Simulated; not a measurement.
# CH₅ (doublet): wave-function methods side by side at distance C1–H5 along a hydrogen transfer = 1.130 Å, 6-31G

Aim: climb from Hartree-Fock through coupled cluster and multireference methods for CH₅ (doublet) at one geometry and basis, and see what each rung misses.

The runs use an electronic-structure code, Gaussian basis; 6-31G, core rule «outside noble gas», up to 1 orbitals frozen.

The runs, in order: UHF; CCSD(T) on ROHF; CCSD(T) on UHF; BCCD(T) on ROHF; CISD; CCSDT(Q) on ROHF; CCSDT(Q) on UHF; CCSDTQ on ROHF; CASSCF and MRCISD+Q, 3 electrons in 3 orbitals; CASSCF and NEVPT2, 3 electrons in 3 orbitals; CASSCF and MRCISD+Q, 9 electrons in 9 orbitals; CASSCF and MRCISD+Q(relaxed), 9 electrons in 9 orbitals; CASSCF and NEVPT2, 9 electrons in 9 orbitals.

10 further runs of the same task are left out: 10 set aside as unsound or not needed.

**1. The system**

The geometry derives from fragments relaxed apart (PBE0/def2-TZVP) and kept rigid, so it is no stationary point. A hydrogen atom is moved between rigid fragments.

6 atoms, charge 0, spin multiplicity 2.

Atoms are counted from 1 here; the program's logs count them from 0.

Bond lengths: C1–H2 1.090 Å, C1–H3 1.090 Å, C1–H4 1.090 Å, C1–H5 1.130 Å. Angles: H2–C1–H3 109.5°, H2–C1–H4 109.5°, H2–C1–H5 109.5°, H3–C1–H4 109.5°, H3–C1–H5 109.5°, H4–C1–H5 109.5°.

Geometry (Å):

```tsv
atom	x (Å)	y (Å)	z (Å)
C1	-0.1274	0.0000	0.0000
H2	-0.4906	1.0273	0.0000
H3	-0.4906	-0.5137	0.8897
H4	-0.4906	-0.5137	-0.8897
H5	1.0026	0.0000	0.0000
H6	1.9866	0.0000	0.0000
```

In the tables R marks a restricted open-shell determinant and U an unrestricted one; 'pair' is the active space of 3 electrons in 3 orbitals; 'valence' is the active space of 9 electrons in 9 orbitals; energies count from the table's Hartree-Fock row.

**2. UHF**

Input file in.yaml:

```yaml
crystal:
  periodic: [false, false, false]
  atoms:
    - {symbol: C, position_ang: [-0.127357, 0.000000, 0.000000]}
    - {symbol: H, position_ang: [-0.490563, 1.027301, 0.000000]}
    - {symbol: H, position_ang: [-0.490563, -0.513650, 0.889668]}
    - {symbol: H, position_ang: [-0.490563, -0.513650, -0.889669]}
    - {symbol: H, position_ang: [1.002643, 0.000000, 0.000000]}
    - {symbol: H, position_ang: [1.986643, 0.000000, 0.000000]}
basis:
  gaussian: {orbitals: 6-31G}
magnetization: {spin_polarized: true, initial_magnetization: 1}
hamiltonian: {xc: hf}
output: {orbitals: {seedname: orbitals}}
```

Command:

```sh
> dft run in.yaml --threads 1 --pin off --events-out ev --progress --plain --max-ram 2393MiB
```

Output:

```text
Functional definition: HF
  name "HF"
  cite "Fock, Z. Phys. 61, 126 (1930) doi:10.1007/BF01340294"
  parent pbe
  exchange = exact_x
  correlation = 0
287 factors; integrals over basis functions are off by at most 4.8e-4 eV
mean field evaluation 1: about -1104.8856 eV, gradient 1.2e1 eV
mean field evaluation 2: about -1104.8817 eV, gradient 1.2e1 eV
mean field evaluation 4: about -1105.8520 eV, gradient 1.8e0 eV
mean field evaluation 8: about -1105.8934 eV, gradient 5.1e-3 eV
mean field -1105.89339736 eV, -40.6408327516 hartree, gradient 1.2e-5 eV, S^2 0.765109; 0 other end points of the search recorded, 0 dependent functions left out
reference -1105.89339736 eV, -40.6408327516 hartree; 6, 5 occupied and 13, 14 virtual orbitals, 287 factors
Total energy: -1105.89339736 eV, -40.6408327516 hartree
```

It took 0.4 s on 1 thread of Arm Neoverse V1, shared host.

From the report: ⟨S²⟩ of the determinant 0.765 (pure doublet: 0.75).

**3. CCSD(T) on ROHF**

Edit in.yaml of step 2 so:

```diff
@@ -11,4 +11,4 @@
   gaussian: {orbitals: 6-31G}
-magnetization: {spin_polarized: true, initial_magnetization: 1}
-hamiltonian: {xc: hf}
-output: {orbitals: {seedname: orbitals}}
+magnetization: {spin_polarized: false, initial_magnetization: 1}
+correlation: {method: ccsd_t, electrons: outside_noble_gas}
+output: {forces: true}
```

Same command.

Output (excerpt; [...] marks lines left out):

```text
Functional definition: HF
  name "HF"
  cite "Fock, Z. Phys. 61, 126 (1930) doi:10.1007/BF01340294"
  parent pbe
[...]
287 factors; integrals over basis functions are off by at most 4.8e-4 eV
[...]
mean field -1105.75509553 eV, -40.6357502529 hartree, gradient 7.0e-6 eV, S^2 0.750000; 1 other end points of the search recorded, 0 dependent functions left out
[...]
1 core orbitals not correlated: weight in the atoms' cores, before any rotation towards them, 1.000 or more for the frozen orbitals, at most 0.000 for the correlated occupied ones
reference -1105.75509553 eV, -40.6357502529 hartree; 5, 4 occupied and 13, 14 virtual orbitals, 287 factors
second order -2.84252373 eV of doubles, -0.07118755 eV of singles
cycle   1  -3.29538373 eV  change   -3.8e-1 eV  update   4.5e-2
[...]
cycle  10  -3.48561875 eV  change   -8.1e-7 eV  update   1.8e-6
perturbative correction -0.05116632 eV, -0.0018803276 hartree
[...]
Total energy: -1109.29188059 eV, -40.7657247068 hartree
Atom 0 at    -0.127357     0.000000     0.000000 Å, force    -1.702193     0.000017    -0.000000 eV/Å
Atom 1 at    -0.490563     1.027301     0.000000 Å, force     0.027849     0.442052    -0.000000 eV/Å
Atom 2 at    -0.490563    -0.513650     0.889668 Å, force     0.027843    -0.221034     0.382840 eV/Å
Atom 3 at    -0.490563    -0.513650    -0.889669 Å, force     0.027843    -0.221034    -0.382840 eV/Å
Atom 4 at     1.002643     0.000000     0.000000 Å, force    -0.570909    -0.000000     0.000000 eV/Å
Atom 5 at     1.986643     0.000000     0.000000 Å, force     2.189567     0.000000     0.000000 eV/Å
Dipole moment:    -0.133699    -0.000000    -0.000000 e Å
```

Wall time 0.45 s (1 thread of Arm Neoverse V1, shared host).

From the report: correlation -3.5368 eV; T1 0.017; largest double amplitude 0.05.

**4. CCSD(T) on UHF**

Edit in.yaml of step 3 so:

```diff
@@ -11,3 +11,3 @@
   gaussian: {orbitals: 6-31G}
-magnetization: {spin_polarized: false, initial_magnetization: 1}
+magnetization: {spin_polarized: true, initial_magnetization: 1}
 correlation: {method: ccsd_t, electrons: outside_noble_gas}
```

Same command.

Output (excerpt; [...] marks lines left out):

```text
Functional definition: HF
  name "HF"
  cite "Fock, Z. Phys. 61, 126 (1930) doi:10.1007/BF01340294"
  parent pbe
[...]
287 factors; integrals over basis functions are off by at most 4.8e-4 eV
[...]
mean field -1105.89339736 eV, -40.6408327516 hartree, gradient 4.6e-6 eV, S^2 0.765109; 1 other end points of the search recorded, 0 dependent functions left out
1 core orbitals not correlated: weight in the atoms' cores, before any rotation towards them, 1.000 or more for the frozen orbitals, at most 0.000 for the correlated occupied ones
reference -1105.89339736 eV, -40.6408327516 hartree; 5, 4 occupied and 13, 14 virtual orbitals, 287 factors
second order -2.77409025 eV of doubles, -0.00000000 eV of singles
cycle   1  -3.15678483 eV  change   -3.8e-1 eV  update   4.4e-2
[...]
cycle  10  -3.34927670 eV  change   -5.0e-7 eV  update   2.1e-6
perturbative correction -0.04898064 eV, -0.0018000054 hartree
[...]
Total energy: -1109.29165471 eV, -40.7657164056 hartree
Atom 0 at    -0.127357     0.000000     0.000000 Å, force    -1.700543     0.000017     0.000000 eV/Å
Atom 1 at    -0.490563     1.027301     0.000000 Å, force     0.027995     0.441403     0.000000 eV/Å
Atom 2 at    -0.490563    -0.513650     0.889668 Å, force     0.027989    -0.220710     0.382278 eV/Å
Atom 3 at    -0.490563    -0.513650    -0.889669 Å, force     0.027989    -0.220710    -0.382278 eV/Å
Atom 4 at     1.002643     0.000000     0.000000 Å, force    -0.574088    -0.000000    -0.000000 eV/Å
Atom 5 at     1.986643     0.000000     0.000000 Å, force     2.190659     0.000000     0.000000 eV/Å
Dipole moment:    -0.133704    -0.000000     0.000000 e Å
```

Wall time 0.45 s (1 thread of Arm Neoverse V1, shared host).

From the report: ⟨S²⟩ of the determinant 0.765 (pure doublet: 0.75); correlation -3.3983 eV; T1 0.008; largest double amplitude 0.05.

**5. BCCD(T) on ROHF**

Edit in.yaml of step 4 so:

```diff
@@ -11,4 +11,3 @@
   gaussian: {orbitals: 6-31G}
-magnetization: {spin_polarized: true, initial_magnetization: 1}
-correlation: {method: ccsd_t, electrons: outside_noble_gas}
-output: {forces: true}
+magnetization: {spin_polarized: false, initial_magnetization: 1}
+correlation: {method: bccd_t, electrons: outside_noble_gas}
```

Launched as before.

Output (excerpt; [...] marks lines left out):

```text
Functional definition: HF
  name "HF"
  cite "Fock, Z. Phys. 61, 126 (1930) doi:10.1007/BF01340294"
  parent pbe
[...]
287 factors; integrals over basis functions are off by at most 4.8e-4 eV
[...]
mean field -1105.75509553 eV, -40.6357502529 hartree, gradient 7.0e-6 eV, S^2 0.750000; 1 other end points of the search recorded, 0 dependent functions left out
[...]
1 core orbitals not correlated: weight in the atoms' cores, before any rotation towards them, 1.000 or more for the frozen orbitals, at most 0.000 for the correlated occupied ones
reference -1105.75509553 eV, -40.6357502529 hartree; 5, 4 occupied and 13, 14 virtual orbitals, 287 factors
second order -2.84252373 eV of doubles, -0.07118755 eV of singles
cycle   1  -3.30725844 eV  change   -3.9e-1 eV  update   4.5e-2
[...]
cycle   9  -3.48507947 eV  change   -7.5e-7 eV  update   6.7e-6
perturbative correction -0.05154022 eV, -0.0018940682 hartree
Total energy: -1109.29171522 eV, -40.7657186295 hartree
```

It took 0.48 s on 1 thread of Arm Neoverse V1, shared host.

From the report: correlation -3.5366 eV; largest double amplitude 0.05.

**6. CISD**

Edit in.yaml of step 5 so:

```diff
@@ -12,2 +12,2 @@
 magnetization: {spin_polarized: false, initial_magnetization: 1}
-correlation: {method: bccd_t, electrons: outside_noble_gas}
+correlation: {active_space: {ras: {orbitals: [4, 1, 13], electrons: 9, max_holes: 2, max_particles: 2}, fixed_orbitals: true}}
```

Launched as before.

Output:

```text
Functional definition: HF
  name "HF"
  cite "Fock, Z. Phys. 61, 126 (1930) doi:10.1007/BF01340294"
  parent pbe
  exchange = exact_x
  correlation = 0
287 factors; integrals over basis functions are off by at most 4.8e-4 eV
mean field evaluation 1: about -1104.8923 eV, gradient 1.5e1 eV
mean field evaluation 2: about -1104.8884 eV, gradient 1.5e1 eV
mean field evaluation 4: about -1105.7077 eV, gradient 2.2e0 eV
mean field evaluation 8: about -1105.7551 eV, gradient 7.4e-3 eV
mean field -1105.75509553 eV, -40.6357502529 hartree, gradient 7.0e-6 eV, S^2 0.750000; 0 other end points of the search recorded, 0 dependent functions left out
reference -1105.75509553 eV, -40.6357502529 hartree; 6, 5 occupied and 13, 14 virtual orbitals, 287 factors
state -1109.09023158 eV, -40.7583142420 hartree
Total energy: -1109.09023158 eV, -40.7583142420 hartree
```

Run time: 0.33 s. Hardware: 1 thread of Arm Neoverse V1, shared host.

From the report: 3,916 determinants.

**7. CCSDT(Q) on ROHF**

Edit in.yaml of step 6 so:

```diff
@@ -12,2 +12,2 @@
 magnetization: {spin_polarized: false, initial_magnetization: 1}
-correlation: {active_space: {ras: {orbitals: [4, 1, 13], electrons: 9, max_holes: 2, max_particles: 2}, fixed_orbitals: true}}
+correlation: {method: ccsdt_q, electrons: outside_noble_gas}
```

Launched as before.

Output (excerpt; [...] marks lines left out):

```text
Functional definition: HF
  name "HF"
  cite "Fock, Z. Phys. 61, 126 (1930) doi:10.1007/BF01340294"
  parent pbe
[...]
442 factors; integrals over basis functions are off by at most 1.3e-7 eV
[...]
mean field -1105.75515708 eV, -40.6357525150 hartree, gradient 7.1e-6 eV, S^2 0.750000; 1 other end points of the search recorded, 0 dependent functions left out
[...]
1 core orbitals not correlated: weight in the atoms' cores, before any rotation towards them, 1.000 or more for the frozen orbitals, at most 0.000 for the correlated occupied ones
reference -1105.75515708 eV, -40.6357525150 hartree; 5, 4 occupied and 13, 14 virtual orbitals, 442 factors
second order -2.84256913 eV of doubles, -0.07118715 eV of singles
cycle   1  -3.29539815 eV  change   -3.8e-1 eV  update   4.8e-2
[...]
cycle  13  -3.54384499 eV  change    7.8e-7 eV  update   2.5e-7
perturbative correction -0.00273897 eV, -0.0001006554 hartree
Total energy: -1109.30174105 eV, -40.7660870718 hartree
```

Wall time 2.8 s (1 thread of Arm Neoverse V1, shared host).

From the report: correlation -3.5466 eV; T1 0.017; largest double amplitude 0.05.

**8. CCSDT(Q) on UHF**

Edit in.yaml of step 7 so:

```diff
@@ -11,3 +11,3 @@
   gaussian: {orbitals: 6-31G}
-magnetization: {spin_polarized: false, initial_magnetization: 1}
+magnetization: {spin_polarized: true, initial_magnetization: 1}
 correlation: {method: ccsdt_q, electrons: outside_noble_gas}
```

Launched as before.

Output (excerpt; [...] marks lines left out):

```text
Functional definition: HF
  name "HF"
  cite "Fock, Z. Phys. 61, 126 (1930) doi:10.1007/BF01340294"
  parent pbe
[...]
442 factors; integrals over basis functions are off by at most 1.3e-7 eV
[...]
mean field -1105.89345738 eV, -40.6408349574 hartree, gradient 4.6e-6 eV, S^2 0.765108; 1 other end points of the search recorded, 0 dependent functions left out
1 core orbitals not correlated: weight in the atoms' cores, before any rotation towards them, 1.000 or more for the frozen orbitals, at most 0.000 for the correlated occupied ones
reference -1105.89345738 eV, -40.6408349574 hartree; 5, 4 occupied and 13, 14 virtual orbitals, 442 factors
second order -2.77413557 eV of doubles, -0.00000000 eV of singles
cycle   1  -3.15680056 eV  change   -3.8e-1 eV  update   4.7e-2
[...]
cycle  14  -3.40568528 eV  change    1.7e-7 eV  update   8.2e-8
perturbative correction -0.00264784 eV, -0.0000973062 hartree
Total energy: -1109.30179051 eV, -40.7660888893 hartree
```

Run time: 2.4 s. Hardware: 1 thread of Arm Neoverse V1, shared host.

From the report: ⟨S²⟩ of the determinant 0.765 (pure doublet: 0.75); correlation -3.4083 eV; T1 0.008; largest double amplitude 0.05.

**9. CCSDTQ on ROHF**

Edit in.yaml of step 8 so:

```diff
@@ -11,3 +11,3 @@
   gaussian: {orbitals: 6-31G}
-magnetization: {spin_polarized: true, initial_magnetization: 1}
-correlation: {method: ccsdt_q, electrons: outside_noble_gas}
+magnetization: {spin_polarized: false, initial_magnetization: 1}
+correlation: {method: ccsdtq, electrons: outside_noble_gas}
```

Same command.

Output (excerpt; [...] marks lines left out):

```text
Functional definition: HF
  name "HF"
  cite "Fock, Z. Phys. 61, 126 (1930) doi:10.1007/BF01340294"
  parent pbe
[...]
442 factors; integrals over basis functions are off by at most 1.3e-7 eV
[...]
mean field -1105.75515708 eV, -40.6357525150 hartree, gradient 7.1e-6 eV, S^2 0.750000; 1 other end points of the search recorded, 0 dependent functions left out
[...]
1 core orbitals not correlated: weight in the atoms' cores, before any rotation towards them, 1.000 or more for the frozen orbitals, at most 0.000 for the correlated occupied ones
reference -1105.75515708 eV, -40.6357525150 hartree; 5, 4 occupied and 13, 14 virtual orbitals, 442 factors
second order -2.84256913 eV of doubles, -0.07118715 eV of singles
cycle   1  -3.29539815 eV  change   -3.8e-1 eV  update   4.8e-2
[...]
cycle  12  -3.54643532 eV  change    8.9e-8 eV  update   9.2e-7
Total energy: -1109.30159240 eV, -40.7660816091 hartree
```

Run time: 27 s. Hardware: 1 thread of Arm Neoverse V1, shared host; peak memory 0.29 GiB.

From the report: correlation -3.5464 eV; T1 0.017; largest double amplitude 0.05.

**10. CASSCF and MRCISD+Q, 3 electrons in 3 orbitals**

Edit in.yaml of step 9 so:

```diff
@@ -12,2 +12,2 @@
 magnetization: {spin_polarized: false, initial_magnetization: 1}
-correlation: {method: ccsdtq, electrons: outside_noble_gas}
+correlation: {method: fic_mrcisd_q, electrons: outside_noble_gas, active_space: {window: {electrons: 3, orbitals: 3}}}
```

The command is unchanged.

Output (excerpt; [...] marks lines left out):

```text
Functional definition: HF
  name "HF"
  cite "Fock, Z. Phys. 61, 126 (1930) doi:10.1007/BF01340294"
  parent pbe
[...]
287 factors; integrals over basis functions are off by at most 4.8e-4 eV
[...]
mean field -1105.75509553 eV, -40.6357502529 hartree, gradient 7.0e-6 eV, S^2 0.750000; 0 other end points of the search recorded, 0 dependent functions left out
reference -1105.75509553 eV, -40.6357502529 hartree; 6, 5 occupied and 13, 14 virtual orbitals, 287 factors
state -1106.28691705 eV, -40.6552943334 hartree
contracted CI cycle   1: correlation 0.00000000 eV, 0.0000000000 hartree, residual 1.37e1 eV
contracted CI cycle   2: correlation -2.72918850 eV, -0.1002958276 hartree, residual 2.66e0 eV
contracted CI cycle   3: correlation -2.84531263 eV, -0.1045633105 hartree, residual 6.15e-1 eV
contracted CI cycle   4: correlation -2.85203480 eV, -0.1048103456 hartree, residual 1.41e-1 eV
[...]
contracted CI cycle   3: correlation -2.93252897 eV, -0.1077684521 hartree, residual 7.12e-1 eV
contracted CI cycle   4: correlation -2.94261237 eV, -0.1081390101 hartree, residual 1.95e-1 eV
contracted CI cycle   5: correlation -2.94341814 eV, -0.1081686216 hartree, residual 6.29e-2 eV
contracted CI cycle   6: correlation -2.94350371 eV, -0.1081717662 hartree, residual 2.31e-2 eV
contracted CI cycle   7: correlation -2.94351324 eV, -0.1081721162 hartree, residual 7.27e-3 eV
contracted CI cycle   8: correlation -2.94351417 eV, -0.1081721507 hartree, residual 2.37e-3 eV
contracted CI cycle   9: correlation -2.94351427 eV, -0.1081721542 hartree, residual 7.68e-4 eV
state -1106.18531135 eV, -40.6515603928 hartree; corrected -1109.28436262 eV, -40.7654484263 hartree
state -1106.18531135 eV, -40.6515603928 hartree; corrected -1109.28436262 eV, -40.7654484263 hartree
WARN: the results are in doubt because another end's mean lies 0.102 eV lower, and its corrected mean 0.007 eV higher
Total energy: -1109.28436262 eV, -40.7654484263 hartree
In doubt: another end's mean lies 0.102 eV lower, and its corrected mean 0.007 eV higher
```

Run time: 0.39 s. Hardware: 1 thread of Arm Neoverse V1, shared host.

From the report: 9 determinants; active occupations 1.98, 1.00, 0.02. The program marks this result as in doubt; its last lines say why.

**11. CASSCF and NEVPT2, 3 electrons in 3 orbitals**

Edit in.yaml of step 10 so:

```diff
@@ -12,2 +12,2 @@
 magnetization: {spin_polarized: false, initial_magnetization: 1}
-correlation: {method: fic_mrcisd_q, electrons: outside_noble_gas, active_space: {window: {electrons: 3, orbitals: 3}}}
+correlation: {method: sc_nevpt2, electrons: outside_noble_gas, active_space: {window: {electrons: 3, orbitals: 3}}}
```

Same command.

Output (excerpt; [...] marks lines left out):

```text
Functional definition: HF
  name "HF"
  cite "Fock, Z. Phys. 61, 126 (1930) doi:10.1007/BF01340294"
  parent pbe
[...]
287 factors; integrals over basis functions are off by at most 4.8e-4 eV
[...]
mean field -1105.75509553 eV, -40.6357502529 hartree, gradient 7.0e-6 eV, S^2 0.750000; 0 other end points of the search recorded, 0 dependent functions left out
reference -1105.75509553 eV, -40.6357502529 hartree; 6, 5 occupied and 13, 14 virtual orbitals, 287 factors
state -1106.28691705 eV, -40.6552943334 hartree
state -1106.28691705 eV, -40.6552943334 hartree; corrected -1108.77490455 eV, -40.7467261875 hartree
state -1106.18531135 eV, -40.6515603928 hartree
state -1106.18531135 eV, -40.6515603928 hartree; corrected -1108.73490525 eV, -40.7452562403 hartree
state -1106.28691705 eV, -40.6552943334 hartree; corrected -1108.77490455 eV, -40.7467261875 hartree
[...]
Total energy: -1108.77490455 eV, -40.7467261875 hartree
```

It took 0.21 s on 1 thread of Arm Neoverse V1, shared host.

From the report: 9 determinants; active occupations 1.98, 1.00, 0.02.

**12. CASSCF and MRCISD+Q, 9 electrons in 9 orbitals**

Edit in.yaml of step 11 so:

```diff
@@ -12,2 +12,2 @@
 magnetization: {spin_polarized: false, initial_magnetization: 1}
-correlation: {method: sc_nevpt2, electrons: outside_noble_gas, active_space: {window: {electrons: 3, orbitals: 3}}}
+correlation: {method: fic_mrcisd_q, electrons: outside_noble_gas, active_space: {window: {electrons: 9, orbitals: 9}, shells: [{species: C, l: s, shell: 2}, {species: C, l: p, shell: 2}, {species: H, l: s, shell: 1}]}}
```

The command is unchanged.

Output (excerpt; [...] marks lines left out):

```text
Functional definition: HF
  name "HF"
  cite "Fock, Z. Phys. 61, 126 (1930) doi:10.1007/BF01340294"
  parent pbe
[...]
442 factors; integrals over basis functions are off by at most 1.3e-7 eV
[...]
mean field -1105.75515708 eV, -40.6357525150 hartree, gradient 7.1e-6 eV, S^2 0.750000; 0 other end points of the search recorded, 0 dependent functions left out
reference -1105.75515708 eV, -40.6357525150 hartree; 6, 5 occupied and 13, 14 virtual orbitals, 442 factors
state -1108.14452085 eV, -40.7235600138 hartree
contracted CI cycle   1: correlation 0.00000000 eV, 0.0000000000 hartree, residual 8.40e0 eV
contracted CI cycle   2: correlation -1.08272168 eV, -0.0397892877 hartree, residual 1.79e0 eV
contracted CI cycle   3: correlation -1.13165621 eV, -0.0415875985 hartree, residual 3.13e-1 eV
contracted CI cycle   4: correlation -1.13311280 eV, -0.0416411273 hartree, residual 7.01e-2 eV
contracted CI cycle   5: correlation -1.13318117 eV, -0.0416436400 hartree, residual 1.46e-2 eV
contracted CI cycle   6: correlation -1.13318382 eV, -0.0416437373 hartree, residual 3.05e-3 eV
contracted CI cycle   7: correlation -1.13318395 eV, -0.0416437420 hartree, residual 6.01e-4 eV
state -1108.14452085 eV, -40.7235600138 hartree; corrected -1109.30011311 eV, -40.7660272460 hartree
Total energy: -1109.30011311 eV, -40.7660272460 hartree
Checks for a lower state left out: starts, orbital_swaps
```

Wall time 3.7 s (1 thread of Arm Neoverse V1, shared host); peak memory 0.31 GiB.

From the report: 8,036 determinants; active occupations 1.98, 1.98, 1.98, 1.98, 1.00, 0.02, 0.02, 0.02, 0.02.

(Part 1 of 2 ends here.)
